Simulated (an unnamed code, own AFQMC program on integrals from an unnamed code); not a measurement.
# SiO2+ (doublet): quantum Monte Carlo beside coupled cluster as a vertical ion, def2-TZVP

Aim: compute SiO2+ (doublet) with auxiliary-field quantum Monte Carlo on the same integrals as coupled cluster, and set the energies side by side.

Program: unnamed code, Gaussian basis, and an in-house AFQMC program on its integrals; all values are calculated. Level of theory: def2-TZVP, frozen cores. These are calculated values, not measurements.

To be run: PBE (unrestricted); CCSD(T) on UHF; CCSD(T) on UHF; r2SCAN (unrestricted); PBE0 (unrestricted); B3LYP (unrestricted); CCSD(T) on UHF; wB97M-V (unrestricted); B2PLYP (unrestricted); Phaseless AFQMC, CISD trial on UHF.

## Step 1: The system

The geometry is that of the parent species, a PBE0/def2-SVP stationary point (not a proven minimum); the ion is not relaxed.

3 atoms, charge 1, spin multiplicity 2.

Atoms are counted from 1 here; the program's logs count them from 0.

Bond lengths: O1–Si2 1.518 Å, Si2–O3 1.518 Å. Angles: O1–Si2–O3 180.0°.

## Step 2: PBE (unrestricted)

in.yaml reads:

```yaml
crystal:
  periodic: [false, false, false]
  atoms:
    - {symbol: O, position_ang: [0.703487, 1.239734, 0.523039]}
    - {symbol: Si, position_ang: [-0.000018, 0.000006, -0.000003]}
    - {symbol: O, position_ang: [-0.703479, -1.239750, -0.523036]}
basis:
  gaussian: {orbitals: def2-TZVP}
total_charge: 1
magnetization: {spin_polarized: true, initial_magnetization: 1}
hamiltonian: {xc: {name: PBE}}
output: {orbitals: {seedname: orbitals}}
```

Run with:

```console
> dft run in.yaml --threads 1 --pin off --events-out ev --progress --plain --max-ram 8192MiB --backend cpu
```

Log:

```text
Functional definition: PBE
  name "PBE"
  cite "Perdew, Burke & Ernzerhof, Phys. Rev. Lett. 77, 3865 (1996) doi:10.1103/PhysRevLett.77.3865"
  parent pbe
  parameter kappa = 0.804
  parameter beta = 0.06672455060314922
  exchange = pbe_x(kappa = kappa, mu = beta*pi^2/3)
  correlation = pbe_c(beta = beta)
554 factors; their error is unknown
mean field evaluation 1: about -11929.4218 eV, gradient 8.4e1 eV
mean field evaluation 2: about -11800.4335 eV, gradient 1.7e2 eV
mean field evaluation 4: about -11953.2067 eV, gradient 9.7e0 eV
mean field evaluation 8: about -11953.5596 eV, gradient 7.2e-2 eV
mean field evaluation 16: about -11953.5523 eV, gradient 7.5e-5 eV
mean field evaluation 32: about -11953.5515 eV, gradient 2.1e-1 eV
mean field evaluation 64: about -11953.5523 eV, gradient 8.3e-7 eV
mean field evaluation 96: about -11952.6220 eV, gradient 1.7e-3 eV
mean field -11953.55229238 eV, -439.2849443362 hartree, gradient 5.0e-7 eV, S^2 0.763406; 8 other end points of the search recorded, 0 dependent functions left out
reference -11953.55232059 eV, -439.2849453728 hartree; 15, 14 occupied and 84, 85 virtual orbitals, 554 factors
Total energy: -11953.55232059 eV, -439.2849453728 hartree
```

It took 14 s on 1 thread of AMD EPYC 7R13 (Zen 3), shared host; peak memory 1.6 GiB.

From the report: ⟨S²⟩ of the determinant 0.763 (pure doublet: 0.75).

## Step 3: CCSD(T) on UHF

in.yaml, as its differences from that of step 2:

```diff
@@ -10,3 +10,2 @@
 magnetization: {spin_polarized: true, initial_magnetization: 1}
-hamiltonian: {xc: {name: PBE}}
-output: {orbitals: {seedname: orbitals}}
+correlation: {method: ccsd_t, electrons: outside_noble_gas, hamiltonian_folder: ham}
```

Run with:

```console
> dft run in.yaml --threads 1 --pin off --events-out ev --progress --plain --max-ram 24576MiB --backend cuda --devices 0, --max-vram 18GiB
```

Log:

```text
Functional definition: HF
  name "HF"
  cite "Fock, Z. Phys. 61, 126 (1930) doi:10.1007/BF01340294"
  parent pbe
  exchange = exact_x
  correlation = 0
622 factors; integrals over basis functions are off by at most 1.5e-3 eV
mean field evaluation 1: about -11918.5773 eV, gradient 4.5e1 eV
mean field evaluation 2: about -11918.5893 eV, gradient 4.5e1 eV
mean field evaluation 4: about -11926.6524 eV, gradient 3.4e0 eV
mean field evaluation 8: about -11927.0482 eV, gradient 2.2e-1 eV
mean field evaluation 16: about -11927.0577 eV, gradient 3.2e-3 eV
mean field evaluation 32: about -11927.0908 eV, gradient 4.3e-2 eV
mean field evaluation 64: about -11927.0757 eV, gradient 7.1e-1 eV
mean field evaluation 96: about -11927.0910 eV, gradient 4.5e-2 eV
mean field evaluation 128: about -11927.0603 eV, gradient 4.1e-1 eV
mean field evaluation 160: about -11925.0010 eV, gradient 3.3e0 eV
mean field evaluation 192: about -11927.1245 eV, gradient 8.8e-2 eV
mean field evaluation 224: about -11927.0907 eV, gradient 5.2e-3 eV
mean field evaluation 256: about -11927.0786 eV, gradient 9.5e-1 eV
mean field evaluation 288: about -11927.0908 eV, gradient 4.0e-3 eV
mean field evaluation 320: about -11927.0829 eV, gradient 7.7e-1 eV
mean field evaluation 352: about -11927.0908 eV, gradient 1.9e-9 eV
mean field evaluation 384: about -11927.0757 eV, gradient 7.0e-1 eV
mean field evaluation 416: about -11927.0908 eV, gradient 1.3e-3 eV
mean field evaluation 448: about -11927.0908 eV, gradient 6.1e-3 eV
mean field evaluation 480: about -11927.1240 eV, gradient 4.7e-2 eV
mean field evaluation 512: about -11927.1246 eV, gradient 3.0e-3 eV
mean field evaluation 544: about -11924.2225 eV, gradient 1.7e1 eV
mean field evaluation 576: about -11927.0772 eV, gradient 1.4e0 eV
mean field evaluation 608: about -11925.1973 eV, gradient 3.9e-3 eV
mean field evaluation 640: about -11925.1973 eV, gradient 2.7e-3 eV
mean field evaluation 672: about -11925.1444 eV, gradient 9.7e-4 eV
mean field evaluation 704: about -11924.8980 eV, gradient 4.9e-4 eV
mean field evaluation 736: about -11924.0304 eV, gradient 1.4e1 eV
mean field evaluation 768: about -11923.3259 eV, gradient 8.8e-4 eV
mean field evaluation 800: about -11925.5730 eV, gradient 6.9e-1 eV
mean field evaluation 832: about -11921.3960 eV, gradient 3.1e0 eV
mean field evaluation 864: about -11921.8809 eV, gradient 1.6e-3 eV
mean field evaluation 896: about -11924.8980 eV, gradient 1.3e-2 eV
mean field evaluation 928: about -11926.6522 eV, gradient 3.4e0 eV
mean field evaluation 960: about -11918.5949 eV, gradient 4.0e-3 eV
mean field evaluation 992: about -11925.6892 eV, gradient 9.4e-1 eV
mean field evaluation 1024: about -11924.6249 eV, gradient 7.9e-3 eV
mean field evaluation 1056: about -11921.0561 eV, gradient 4.2e0 eV
mean field evaluation 1088: about -11917.9470 eV, gradient 1.5e-2 eV
mean field evaluation 1120: about -11920.9752 eV, gradient 4.0e-4 eV
mean field evaluation 1152: about -11927.0577 eV, gradient 2.1e-2 eV
mean field evaluation 1184: about -11924.8980 eV, gradient 1.3e-3 eV
mean field evaluation 1216: about -11924.6249 eV, gradient 1.9e-3 eV
mean field evaluation 1248: about -11924.6184 eV, gradient 1.7e-1 eV
mean field evaluation 1280: about -11924.9856 eV, gradient 2.6e-1 eV
mean field -11927.12464981 eV, -438.3137463850 hartree, gradient 2.3e-6 eV, S^2 0.771959; 25 other end points of the search recorded, 0 dependent functions left out
determinant -11927.12464981 eV, -438.3137463850 hartree, with singles and doubles -11941.29026713 eV, -438.8343232197 hartree
determinant -11927.09081886 eV, -438.3125031204 hartree, with singles and doubles -11941.33115958 eV, -438.8358259895 hartree
determinant -11927.07996004 eV, -438.3121040663 hartree, with singles and doubles -11941.33133125 eV, -438.8358322984 hartree
determinant -11927.05771900 eV, -438.3112867231 hartree, with singles and doubles -11941.40484091 eV, -438.8385337286 hartree
determinant -11925.72453987 eV, -438.2622932940 hartree, with singles and doubles -11940.07850041 eV, -438.7897916143 hartree
determinant -11925.19727687 eV, -438.2429167361 hartree, with singles and doubles -11937.73889926 eV, -438.7038128579 hartree
determinant -11925.14441153 eV, -438.2409739707 hartree, with singles and doubles -11937.67245736 eV, -438.7013711628 hartree
determinant -11925.01968879 eV, -438.2363904944 hartree, with singles and doubles -11937.57012901 eV, -438.6976106655 hartree
determinant -11924.89798028 eV, -438.2319177892 hartree, with singles and doubles -11937.40950423 eV, -438.6917078137 hartree
determinant -11924.62487439 eV, -438.2218813329 hartree, with singles and doubles -11940.06489697 eV, -438.7892916970 hartree
determinant -11927.12464981 eV, -438.3137463850 hartree, with singles and doubles -11941.27114258 eV, -438.8336204054 hartree
determinant -11927.09081886 eV, -438.3125031204 hartree, with singles and doubles -11941.35782832 eV, -438.8368060477 hartree
determinant -11927.07996004 eV, -438.3121040663 hartree, with singles and doubles -11941.34340029 eV, -438.8362758272 hartree
determinant -11927.05771900 eV, -438.3112867231 hartree, with singles and doubles -11941.42239574 eV, -438.8391788567 hartree
determinant -11927.12464981 eV, -438.3137463850 hartree, with singles and doubles -11941.33594864 eV, -438.8360019843 hartree
determinant -11927.09081886 eV, -438.3125031204 hartree, with singles and doubles -11941.40158245 eV, -438.8384139825 hartree
determinant -11927.07996004 eV, -438.3121040663 hartree, with singles and doubles -11941.39063553 eV, -438.8380116903 hartree
determinant -11927.05771900 eV, -438.3112867231 hartree, with singles and doubles -11941.44007768 eV, -438.8398286561 hartree
7 core orbitals not correlated: weight in the atoms' cores, before any rotation towards them, 1.000 or more for the frozen orbitals, at most 0.000 for the correlated occupied ones
reference -11927.05771900 eV, -438.3112867231 hartree; 8, 7 occupied and 84, 85 virtual orbitals, 622 factors
second order -13.38513987 eV of doubles, -0.00000000 eV of singles
cycle   1  -13.29182507 eV  change   -1.6e-2 eV  update   1.5e-1
cycle   2  -13.94537007 eV  change   -6.5e-1 eV  update   6.7e-2
cycle   3  -14.34979139 eV  change   -4.0e-1 eV  update   5.5e-2
cycle   4  -14.37114668 eV  change   -2.1e-2 eV  update   1.8e-2
cycle   5  -14.36467697 eV  change    6.5e-3 eV  update   7.4e-3
cycle   6  -14.38042335 eV  change   -1.6e-2 eV  update   3.3e-3
cycle   7  -14.38078445 eV  change   -3.6e-4 eV  update   1.7e-3
cycle   8  -14.38176720 eV  change   -9.8e-4 eV  update   6.2e-4
cycle   9  -14.38242373 eV  change   -6.6e-4 eV  update   2.0e-4
cycle  10  -14.38227229 eV  change    1.5e-4 eV  update   6.8e-5
cycle  11  -14.38234945 eV  change   -7.7e-5 eV  update   2.8e-5
cycle  12  -14.38234823 eV  change    1.2e-6 eV  update   1.2e-5
perturbative correction -0.74000179 eV, -0.0271945644 hartree
WARN: these amplitudes may be one of several solutions (largest doubles amplitude 0.11, level shift 0.38 eV)
Total energy: -11942.18006902 eV, -438.8670228361 hartree
```

Wall time 30 s (1 × NVIDIA H100 80GB HBM3 with 1 thread of AMD EPYC 7R13 (Zen 3), shared host); peak host memory 1.6 GiB.

From the report: ⟨S²⟩ of the determinant 1.105 (pure doublet: 0.75); correlation -15.1224 eV; T1 0.060; largest double amplitude 0.11. The report flags that the cluster equations may have other roots.

This run also writes the integrals to the folder ham.

## Step 4: CCSD(T) on UHF

in.yaml, as its differences from that of step 3:

```diff
@@ -7,5 +7,5 @@
 basis:
-  gaussian: {orbitals: def2-TZVP}
+  gaussian: {orbitals: def2-TZVPP}
 total_charge: 1
 magnetization: {spin_polarized: true, initial_magnetization: 1}
-correlation: {method: ccsd_t, electrons: outside_noble_gas, hamiltonian_folder: ham}
+correlation: {method: ccsd_t, electrons: outside_noble_gas}
```

Launched as before.

Log:

```text
Functional definition: HF
  name "HF"
  cite "Fock, Z. Phys. 61, 126 (1930) doi:10.1007/BF01340294"
  parent pbe
  exchange = exact_x
  correlation = 0
657 factors; integrals over basis functions are off by at most 1.4e-3 eV
mean field evaluation 1: about -11918.6033 eV, gradient 4.5e1 eV
mean field evaluation 2: about -11918.6048 eV, gradient 4.5e1 eV
mean field evaluation 4: about -11926.6602 eV, gradient 3.4e0 eV
mean field evaluation 8: about -11927.0575 eV, gradient 2.2e-1 eV
mean field evaluation 16: about -11927.0607 eV, gradient 2.4e-3 eV
mean field evaluation 32: about -11927.0954 eV, gradient 4.8e-2 eV
mean field evaluation 64: about -11927.0796 eV, gradient 7.0e-1 eV
mean field evaluation 96: about -11927.0954 eV, gradient 1.4e-3 eV
mean field evaluation 128: about -11927.0279 eV, gradient 1.0e0 eV
mean field evaluation 160: about -11924.9924 eV, gradient 3.5e0 eV
mean field evaluation 192: about -11927.1313 eV, gradient 1.9e-6 eV
mean field evaluation 224: about -11927.0607 eV, gradient 3.1e-3 eV
mean field evaluation 256: about -11927.0954 eV, gradient 8.0e-3 eV
mean field evaluation 288: about -11927.0954 eV, gradient 1.4e-2 eV
mean field evaluation 320: about -11927.0813 eV, gradient 1.7e0 eV
mean field evaluation 352: about -11927.1301 eV, gradient 7.3e-2 eV
mean field evaluation 384: about -11925.5783 eV, gradient 8.4e-1 eV
mean field evaluation 416: about -11925.2015 eV, gradient 2.8e-3 eV
mean field evaluation 448: about -11927.1309 eV, gradient 4.0e-2 eV
mean field evaluation 480: about -11925.1190 eV, gradient 1.1e0 eV
mean field evaluation 512: about -11925.0220 eV, gradient 2.7e-1 eV
mean field evaluation 544: about -11924.9027 eV, gradient 1.5e-1 eV
mean field evaluation 576: about -11925.1477 eV, gradient 2.0e-1 eV
mean field evaluation 608: about -11925.0239 eV, gradient 6.3e-2 eV
mean field evaluation 640: about -11923.3296 eV, gradient 2.2e-1 eV
mean field evaluation 672: about -11925.7289 eV, gradient 1.6e-4 eV
mean field evaluation 704: about -11921.2736 eV, gradient 3.4e-1 eV
mean field evaluation 736: about -11921.6930 eV, gradient 9.7e0 eV
mean field evaluation 768: about -11921.8839 eV, gradient 1.2e-1 eV
mean field evaluation 800: about -11927.0607 eV, gradient 1.9e-3 eV
mean field evaluation 832: about -11918.6438 eV, gradient 2.2e0 eV
mean field evaluation 864: about -11920.2868 eV, gradient 3.6e1 eV
mean field evaluation 896: about -11923.2467 eV, gradient 6.7e-2 eV
mean field evaluation 928: about -11917.7664 eV, gradient 2.9e0 eV
mean field evaluation 960: about -11920.9795 eV, gradient 1.3e-2 eV
mean field evaluation 992: about -11924.9013 eV, gradient 2.2e-1 eV
mean field evaluation 1024: about -11924.6291 eV, gradient 2.8e-3 eV
mean field evaluation 1056: about -11925.7289 eV, gradient 1.5e-3 eV
mean field evaluation 1088: about -11927.0843 eV, gradient 2.1e-1 eV
mean field -11927.13132284 eV, -438.3139916144 hartree, gradient 2.4e-6 eV, S^2 0.771385; 27 other end points of the search recorded, 0 dependent functions left out
determinant -11927.13132284 eV, -438.3139916144 hartree, with singles and doubles -11941.32373764 eV, -438.8355532383 hartree
determinant -11927.09539867 eV, -438.3126714256 hartree, with singles and doubles -11941.36198435 eV, -438.8369587789 hartree
determinant -11927.09531873 eV, -438.3126684879 hartree, with singles and doubles -11941.36201269 eV, -438.8369598203 hartree
determinant -11927.08480643 eV, -438.3122821680 hartree, with singles and doubles -11941.36330356 eV, -438.8370072590 hartree
determinant -11927.08475579 eV, -438.3122803070 hartree, with singles and doubles -11941.36332974 eV, -438.8370082212 hartree
determinant -11927.06068677 eV, -438.3113957867 hartree, with singles and doubles -11941.43879711 eV, -438.8397815959 hartree
determinant -11925.72893408 eV, -438.2624547780 hartree, with singles and doubles -11940.10686421 eV, -438.7908339646 hartree
determinant -11925.20154625 eV, -438.2430736328 hartree, with singles and doubles -11937.77071982 eV, -438.7049822419 hartree
determinant -11925.14874634 eV, -438.2411332718 hartree, with singles and doubles -11937.70420853 eV, -438.7025379970 hartree
determinant -11925.02401627 eV, -438.2365495262 hartree, with singles and doubles -11937.60212390 eV, -438.6987864562 hartree
determinant -11924.90237361 eV, -438.2320792411 hartree, with singles and doubles -11937.44121713 eV, -438.6928732414 hartree
determinant -11924.62910771 eV, -438.2220369045 hartree, with singles and doubles -11940.09389675 eV, -438.7903574191 hartree
determinant -11927.13132284 eV, -438.3139916144 hartree, with singles and doubles -11941.30239301 eV, -438.8347688376 hartree
determinant -11927.09539867 eV, -438.3126714256 hartree, with singles and doubles -11941.38563192 eV, -438.8378278110 hartree
determinant -11927.09531873 eV, -438.3126684879 hartree, with singles and doubles -11941.38565332 eV, -438.8378285976 hartree
determinant -11927.08480643 eV, -438.3122821680 hartree, with singles and doubles -11941.37287826 eV, -438.8373591228 hartree
determinant -11927.08475579 eV, -438.3122803070 hartree, with singles and doubles -11941.37291764 eV, -438.8373605701 hartree
determinant -11927.06068677 eV, -438.3113957867 hartree, with singles and doubles -11941.45211352 eV, -438.8402709648 hartree
determinant -11927.13132284 eV, -438.3139916144 hartree, with singles and doubles -11941.36603154 eV, -438.8371075104 hartree
determinant -11927.09539867 eV, -438.3126714256 hartree, with singles and doubles -11941.42971174 eV, -438.8394477146 hartree
determinant -11927.09531873 eV, -438.3126684879 hartree, with singles and doubles -11941.42972278 eV, -438.8394481203 hartree
determinant -11927.08480643 eV, -438.3122821680 hartree, with singles and doubles -11941.41963423 eV, -438.8390773732 hartree
determinant -11927.08475579 eV, -438.3122803070 hartree, with singles and doubles -11941.41966338 eV, -438.8390784443 hartree
determinant -11927.06068677 eV, -438.3113957867 hartree, with singles and doubles -11941.46978646 eV, -438.8409204333 hartree
mean field evaluation 1120: about -11927.0607 eV, gradient 1.5e-8 eV
7 core orbitals not correlated: weight in the atoms' cores, before any rotation towards them, 1.000 or more for the frozen orbitals, at most 0.000 for the correlated occupied ones
reference -11927.06068677 eV, -438.3113957867 hartree; 8, 7 occupied and 89, 90 virtual orbitals, 657 factors
second order -13.41540879 eV of doubles, -0.00000000 eV of singles
cycle   1  -13.31755955 eV  change   -1.4e-2 eV  update   1.5e-1
cycle   2  -13.97149710 eV  change   -6.5e-1 eV  update   6.7e-2
cycle   3  -14.37606646 eV  change   -4.0e-1 eV  update   5.5e-2
cycle   4  -14.39797395 eV  change   -2.2e-2 eV  update   1.8e-2
cycle   5  -14.39142775 eV  change    6.5e-3 eV  update   7.5e-3
cycle   6  -14.40714150 eV  change   -1.6e-2 eV  update   3.3e-3
cycle   7  -14.40752949 eV  change   -3.9e-4 eV  update   1.7e-3
cycle   8  -14.40850755 eV  change   -9.8e-4 eV  update   6.2e-4
cycle   9  -14.40916342 eV  change   -6.6e-4 eV  update   2.0e-4
cycle  10  -14.40901329 eV  change    1.5e-4 eV  update   6.8e-5
cycle  11  -14.40909086 eV  change   -7.8e-5 eV  update   2.8e-5
cycle  12  -14.40908993 eV  change    9.3e-7 eV  update   1.2e-5
perturbative correction -0.74385488 eV, -0.0273361628 hartree
WARN: these amplitudes may be one of several solutions (largest doubles amplitude 0.10, level shift 0.39 eV)
Total energy: -11942.21363158 eV, -438.8682562376 hartree
```

It took 28 s on 1 × NVIDIA H100 80GB HBM3 with 1 thread of AMD EPYC 7R13 (Zen 3), shared host; peak host memory 1.6 GiB.

From the report: ⟨S²⟩ of the determinant 1.105 (pure doublet: 0.75); correlation -15.1529 eV; T1 0.060; largest double amplitude 0.10. The report flags that the cluster equations may have other roots.

## Step 5: r2SCAN (unrestricted)

in.yaml, as its differences from that of step 4:

```diff
@@ -7,5 +7,5 @@
 basis:
-  gaussian: {orbitals: def2-TZVPP}
+  gaussian: {orbitals: def2-TZVP}
 total_charge: 1
 magnetization: {spin_polarized: true, initial_magnetization: 1}
-correlation: {method: ccsd_t, electrons: outside_noble_gas}
+hamiltonian: {xc: {name: r2SCAN}}
```

Run with:

```console
> dft run in.yaml --threads 1 --pin off --events-out ev --progress --plain --max-ram 8192MiB --backend cpu
```

Log:

```text
Functional definition: r2SCAN
  name "r2SCAN"
  cite "Furness, Kaplan, Ning, Perdew & Sun, J. Phys. Chem. Lett. 11, 8208 (2020) doi:10.1021/acs.jpclett.0c02405"
  cite "Furness, Kaplan, Ning, Perdew & Sun, J. Phys. Chem. Lett. 11, 9248 (2020) doi:10.1021/acs.jpclett.0c03077"
  parent r2scan
  parameter k0 = 0.174
  parameter k1 = 0.065
  parameter a1 = 4.9479
  exchange = r2scan_x(k0 = k0, k1 = k1, a1 = a1)
  correlation = r2scan_c
554 factors; their error is unknown
mean field evaluation 1: about -11938.2061 eV, gradient 7.7e1 eV
mean field evaluation 2: about -11851.9369 eV, gradient 1.5e2 eV
mean field evaluation 4: about -11958.7349 eV, gradient 4.7e0 eV
mean field evaluation 8: about -11958.8129 eV, gradient 1.3e-1 eV
mean field evaluation 16: about -11958.8068 eV, gradient 1.4e-4 eV
mean field evaluation 32: about -11958.8068 eV, gradient 2.5e-5 eV
mean field evaluation 64: about -11958.8068 eV, gradient 1.7e-3 eV
mean field evaluation 96: about -11958.5378 eV, gradient 2.0e0 eV
mean field evaluation 128: about -11958.8068 eV, gradient 8.1e-6 eV
mean field -11958.80678296 eV, -439.4780433033 hartree, gradient 8.1e-6 eV, S^2 0.788510; 11 other end points of the search recorded, 0 dependent functions left out
reference -11958.80679254 eV, -439.4780436553 hartree; 15, 14 occupied and 84, 85 virtual orbitals, 554 factors
Total energy: -11958.80679254 eV, -439.4780436553 hartree
```

It took 50 s on 1 thread of AMD EPYC 7R13 (Zen 3), shared host; peak memory 1.6 GiB.

From the report: ⟨S²⟩ of the determinant 0.789 (pure doublet: 0.75).

## Step 6: PBE0 (unrestricted)

in.yaml, as its differences from that of step 5:

```diff
@@ -10,2 +10,3 @@
 magnetization: {spin_polarized: true, initial_magnetization: 1}
-hamiltonian: {xc: {name: r2SCAN}}
+hamiltonian: {xc: {name: PBE0}}
+output: {orbitals: {seedname: orbitals}}
```

Same command.

Log:

```text
Functional definition: PBE0
  name "PBE0"
  cite "Adamo & Barone, J. Chem. Phys. 110, 6158 (1999) doi:10.1063/1.478522"
  cite "Perdew, Burke & Ernzerhof, Phys. Rev. Lett. 77, 3865 (1996) doi:10.1103/PhysRevLett.77.3865"
  parent pbe
  parameter a = 0.25
  parameter kappa = 0.804
  parameter beta = 0.06672455060314922
  exchange = (1 - a)*pbe_x(kappa = kappa, mu = beta*pi^2/3) + a*exact_x
  correlation = pbe_c(beta = beta)
570 factors; their error is unknown
mean field evaluation 1: about -11936.1327 eV, gradient 7.1e1 eV
mean field evaluation 2: about -11881.0688 eV, gradient 1.3e2 eV
mean field evaluation 4: about -11953.3984 eV, gradient 2.5e0 eV
mean field evaluation 8: about -11953.4681 eV, gradient 1.4e-1 eV
mean field evaluation 16: about -11953.4682 eV, gradient 3.8e-5 eV
mean field evaluation 32: about -11953.4682 eV, gradient 5.5e-2 eV
mean field -11953.46822688 eV, -439.2818549860 hartree, gradient 1.4e-6 eV, S^2 0.801290; 5 other end points of the search recorded, 0 dependent functions left out
reference -11953.46824834 eV, -439.2818557748 hartree; 15, 14 occupied and 84, 85 virtual orbitals, 570 factors
Total energy: -11953.46824834 eV, -439.2818557748 hartree
```

Run time: 16 s. Hardware: 1 thread of AMD EPYC 7R13 (Zen 3), shared host; peak memory 1.6 GiB.

From the report: ⟨S²⟩ of the determinant 0.801 (pure doublet: 0.75).

[end of part 1 of 2]
